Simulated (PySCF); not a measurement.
PySCF input (M06-L/def2-TZVPD):

```python
from pyscf import gto, scf, dft

mol = gto.M(
    atom='''
    C    -0.00000000   -0.00000000   -0.63123354
    N     0.00000000    0.00000000    0.54105732
    ''',
    basis='def2-tzvpd',
    charge=1,
    spin=0,
    verbose=4,
)

mf = dft.RKS(mol, xc='m06l').density_fit(auxbasis='def2-universal-jkfit')
mf.grids.level = 4
mf.conv_tol = 1e-9
mf.max_cycle = 100
mf.max_memory = 1500
mf.kernel()
if not mf.converged:
    mf = mf.newton()
    mf.kernel(mf.make_rdm1())
mf.analyze()
```

Output:

```
PySCF version 2.14.0

[INPUT] verbose = 4
[INPUT] num. atoms = 2
[INPUT] num. electrons = 12
[INPUT] charge = 1
[INPUT] spin (= nelec alpha-beta = 2S) = 0
[INPUT] symmetry False subgroup None
[INPUT] Mole.unit = angstrom
[INPUT] Symbol           X                Y                Z      unit          X                Y                Z       unit  Magmom
[INPUT]  1 C      0.000000000000   0.000000000000  -0.631233540000 AA    0.000000000000   0.000000000000  -1.192858511240 Bohr   0.0
[INPUT]  2 N      0.000000000000   0.000000000000   0.541057320000 AA    0.000000000000   0.000000000000   1.022450152491 Bohr   0.0

nuclear repulsion = 18.9589833180479
number of shells = 26
number of NR pGTOs = 104
number of NR cGTOs = 74
basis = def2-tzvpd
ecp = {}

******** <class 'pyscf.df.df_jk.DFRKS'> ********
method = DFRKS
initial guess = minao
damping factor = 0
level_shift factor = 0
DIIS = <class 'pyscf.scf.diis.CDIIS'>
diis_start_cycle = 1
diis_space = 8
diis_damp = 0
SCF conv_tol = 1e-09
SCF conv_tol_grad = None
SCF max_cycles = 100
direct_scf = False
XC library pyscf.dft.libxc version 7.1.2
    S. Lehtola, C. Steigemann, M. J. T. Oliveira, and M. A. L. Marques,  SoftwareX 7, 1–5 (2018)
XC functionals = m06l
    Y. Zhao and D. G. Truhlar,  J. Chem. Phys. 125, 194101 (2006)
    Y. Zhao and D. G. Truhlar,  J. Chem. Phys. 125, 194101 (2006)
    Y. Zhao and D. G. Truhlar,  Theor. Chem. Acc. 120, 215 (2008)
radial grids:
    Treutler-Ahlrichs [JCP 102, 346 (1995); DOI:10.1063/1.469408] (M4) radial grids

becke partition: Becke, JCP 88, 2547 (1988); DOI:10.1063/1.454033
pruning grids: <function nwchem_prune>
grids dens level: 4
symmetrized grids: False
atomic radii adjust function: <function treutler_atomic_radii_adjust>
small_rho_cutoff = 0
Set gradient conv threshold to 3.16228e-05
Initial guess from minao.
tot grids = 56488
init E= -92.8725643834849
  HOMO = -0.377298103485939  LUMO = -0.318245232442074  gap/eV = 1.60691
cycle= 1 E= -92.1066380572519  delta_E= 0.766  |g|= 0.545  |ddm|= 1.59
  HOMO = -0.792700476118218  LUMO = -0.682512906007307  gap/eV = 2.99836
cycle= 2 E= -90.1692115826075  delta_E= 1.94  |g|= 2.71  |ddm|= 2.02
  HOMO = -0.77381322678349  LUMO = -0.72932077592445  gap/eV = 1.21070
cycle= 3 E= -92.1971317151675  delta_E= -2.03  |g|= 0.122  |ddm|= 1.43
  HOMO = -0.734117377264387  LUMO = -0.704060785018685  gap/eV = 0.81788
cycle= 4 E= -92.1994786240883  delta_E= -0.00235  |g|= 0.029  |ddm|= 0.154
  HOMO = -0.740004118651589  LUMO = -0.711801051824837  gap/eV = 0.76744
cycle= 5 E= -92.1995826899056  delta_E= -0.000104  |g|= 0.019  |ddm|= 0.0646
  HOMO = -0.737018440406405  LUMO = -0.710071646157271  gap/eV = 0.73326
cycle= 6 E= -92.199653527445  delta_E= -7.08e-05  |g|= 0.00626  |ddm|= 0.0252
  HOMO = -0.737219996202993  LUMO = -0.71035051601516  gap/eV = 0.73116
cycle= 7 E= -92.1996624562072  delta_E= -8.93e-06  |g|= 0.000435  |ddm|= 0.00439
  HOMO = -0.737245432633987  LUMO = -0.710337461441486  gap/eV = 0.73220
cycle= 8 E= -92.1996624770282  delta_E= -2.08e-08  |g|= 0.000262  |ddm|= 0.000572
  HOMO = -0.737236195957894  LUMO = -0.710335823048093  gap/eV = 0.73200
cycle= 9 E= -92.1996624933157  delta_E= -1.63e-08  |g|= 2.84e-05  |ddm|= 0.00018
  HOMO = -0.737237697991398  LUMO = -0.71033644106917  gap/eV = 0.73202
cycle= 10 E= -92.1996624934708  delta_E= -1.55e-10  |g|= 8.8e-06  |ddm|= 2.44e-05
  HOMO = -0.737236852702161  LUMO = -0.710336601654999  gap/eV = 0.73199
Extra cycle  E= -92.1996624925083  delta_E= 9.63e-10  |g|= 6.66e-05  |ddm|= 3.88e-05
converged SCF energy = -92.1996624925083
**** SCF Summaries ****
Total Energy =                         -92.199662492508281
Nuclear Repulsion Energy =              18.958983318047878
One-electron Energy =                 -156.777270127267343
Two-electron Energy =                   45.618624316711191
Two-electron Coulomb Energy =           57.381484562448271
DFT Exchange-Correlation Energy =      -11.762860245737077
HOMO-LUMO gap [eV] =                     0.731993115279249
**** MO energy ****
MO #1   energy= -14.6866091183104  occ= 2
MO #2   energy= -10.6291553565697  occ= 2
MO #3   energy= -1.31139836029692  occ= 2
MO #4   energy= -0.830911342724043 occ= 2
MO #5   energy= -0.73723685270218  occ= 2
MO #6   energy= -0.737236852702161 occ= 2
MO #7   energy= -0.710336601654999 occ= 0
MO #8   energy= -0.405571504499655 occ= 0
MO #9   energy= -0.405571504499599 occ= 0
MO #10  energy= -0.161157675067557 occ= 0
MO #11  energy= -0.121238571776068 occ= 0
MO #12  energy= -0.0545636077006552 occ= 0
MO #13  energy= -0.0545636077006539 occ= 0
MO #14  energy= -0.0446499171504428 occ= 0
MO #15  energy= -0.0209923490175172 occ= 0
MO #16  energy= -0.0209922459252806 occ= 0
MO #17  energy= 0.00818859586800975 occ= 0
MO #18  energy= 0.00818859586801995 occ= 0
MO #19  energy= 0.0886571528649149 occ= 0
MO #20  energy= 0.135352989908729  occ= 0
MO #21  energy= 0.140065700477045  occ= 0
MO #22  energy= 0.17462625875155   occ= 0
MO #23  energy= 0.174626303090611  occ= 0
MO #24  energy= 0.175578806951762  occ= 0
MO #25  energy= 0.175578806951798  occ= 0
MO #26  energy= 0.334951740144358  occ= 0
MO #27  energy= 0.37606378556546   occ= 0
MO #28  energy= 0.411433991789022  occ= 0
MO #29  energy= 0.411433991789059  occ= 0
MO #30  energy= 0.484689671473298  occ= 0
MO #31  energy= 0.484690654883098  occ= 0
MO #32  energy= 0.524686547729608  occ= 0
MO #33  energy= 0.588387421329536  occ= 0
MO #34  energy= 0.588387421329582  occ= 0
MO #35  energy= 0.869679198547839  occ= 0
MO #36  energy= 1.0164157688385    occ= 0
MO #37  energy= 1.0164167680126    occ= 0
MO #38  energy= 1.08478492610391   occ= 0
MO #39  energy= 1.11385842675601   occ= 0
MO #40  energy= 1.11385842675606   occ= 0
MO #41  energy= 1.22303318030109   occ= 0
MO #42  energy= 1.22303318030112   occ= 0
MO #43  energy= 1.27243437695894   occ= 0
MO #44  energy= 1.58779304185268   occ= 0
MO #45  energy= 2.06159221099447   occ= 0
MO #46  energy= 2.06159221099451   occ= 0
MO #47  energy= 2.08161479448805   occ= 0
MO #48  energy= 2.34820601847736   occ= 0
MO #49  energy= 2.34820601847737   occ= 0
MO #50  energy= 2.41839233107334   occ= 0
MO #51  energy= 2.41840601803893   occ= 0
MO #52  energy= 2.65183419072271   occ= 0
MO #53  energy= 2.65183419072272   occ= 0
MO #54  energy= 2.65789721829387   occ= 0
MO #55  energy= 2.69838113307161   occ= 0
MO #56  energy= 2.69840013761142   occ= 0
MO #57  energy= 3.04860339653215   occ= 0
MO #58  energy= 3.04860339653221   occ= 0
MO #59  energy= 3.17595107241479   occ= 0
MO #60  energy= 3.63768954388086   occ= 0
MO #61  energy= 3.67644017761391   occ= 0
MO #62  energy= 3.67644017761395   occ= 0
MO #63  energy= 4.16383434785072   occ= 0
MO #64  energy= 4.16385909376685   occ= 0
MO #65  energy= 4.36987783262297   occ= 0
MO #66  energy= 4.36989798806883   occ= 0
MO #67  energy= 4.5082829975758    occ= 0
MO #68  energy= 4.50828299757582   occ= 0
MO #69  energy= 5.0285963765701    occ= 0
MO #70  energy= 5.14459008815632   occ= 0
MO #71  energy= 5.14459008815639   occ= 0
MO #72  energy= 5.37570821404647   occ= 0
MO #73  energy= 21.6411754509457   occ= 0
MO #74  energy= 31.7311304925614   occ= 0
 ** Mulliken pop on meta-lowdin orthogonal AOs  **
 ** Mulliken pop  **
pop of  0 C 1s            1.99994
pop of  0 C 2s            1.09188
pop of  0 C 3s            0.01131
pop of  0 C 4s            0.00024
pop of  0 C 5s            0.00026
pop of  0 C 6s            0.00009
pop of  0 C 2px           0.84910
pop of  0 C 2py           0.84910
pop of  0 C 2pz           0.47780
pop of  0 C 3px           0.01398
pop of  0 C 3py           0.01398
pop of  0 C 3pz           0.00789
pop of  0 C 4px           0.00042
pop of  0 C 4py           0.00042
pop of  0 C 4pz           0.00156
pop of  0 C 3dxy          0.00000
pop of  0 C 3dyz          0.00291
pop of  0 C 3dz^2         0.00415
pop of  0 C 3dxz          0.00291
pop of  0 C 3dx2-y2       0.00000
pop of  0 C 4dxy          0.00000
pop of  0 C 4dyz          0.00041
pop of  0 C 4dz^2         0.00009
pop of  0 C 4dxz          0.00041
pop of  0 C 4dx2-y2       0.00000
pop of  0 C 5dxy          0.00000
pop of  0 C 5dyz          0.00032
pop of  0 C 5dz^2         0.00026
pop of  0 C 5dxz          0.00032
pop of  0 C 5dx2-y2       0.00000
pop of  0 C 4f-3          0.00000
pop of  0 C 4f-2          0.00000
pop of  0 C 4f-1          0.00058
pop of  0 C 4f+0          0.00104
pop of  0 C 4f+1          0.00058
pop of  0 C 4f+2          0.00000
pop of  0 C 4f+3          0.00000
pop of  1 N 1s            1.99994
pop of  1 N 2s            1.47527
pop of  1 N 3s            0.00949
pop of  1 N 4s            0.00018
pop of  1 N 5s            0.00009
pop of  1 N 6s            0.00012
pop of  1 N 2px           1.11900
pop of  1 N 2py           1.11900
pop of  1 N 2pz           0.90427
pop of  1 N 3px           0.00696
pop of  1 N 3py           0.00696
pop of  1 N 3pz           0.00326
pop of  1 N 4px           0.00109
pop of  1 N 4py           0.00109
pop of  1 N 4pz           0.00010
pop of  1 N 3dxy          0.00000
pop of  1 N 3dyz          0.00361
pop of  1 N 3dz^2         0.00871
pop of  1 N 3dxz          0.00361
pop of  1 N 3dx2-y2       0.00000
pop of  1 N 4dxy          0.00000
pop of  1 N 4dyz          0.00006
pop of  1 N 4dz^2         0.00092
pop of  1 N 4dxz          0.00006
pop of  1 N 4dx2-y2       0.00000
pop of  1 N 5dxy          0.00000
pop of  1 N 5dyz          0.00085
pop of  1 N 5dz^2         0.00011
pop of  1 N 5dxz          0.00085
pop of  1 N 5dx2-y2       0.00000
pop of  1 N 4f-3          0.00000
pop of  1 N 4f-2          0.00000
pop of  1 N 4f-1          0.00069
pop of  1 N 4f+0          0.00105
pop of  1 N 4f+1          0.00069
pop of  1 N 4f+2          0.00000
pop of  1 N 4f+3          0.00000
 ** Mulliken atomic charges  **
charge of    0C =      0.66804
charge of    1N =      0.33196

WARN: System has nonzero charge 1; the dipole moment is origin-dependent.
Location of origin: [0. 0. 0.]

Dipole moment(X, Y, Z, Debye):  0.00000,  0.00000, -1.96311
```
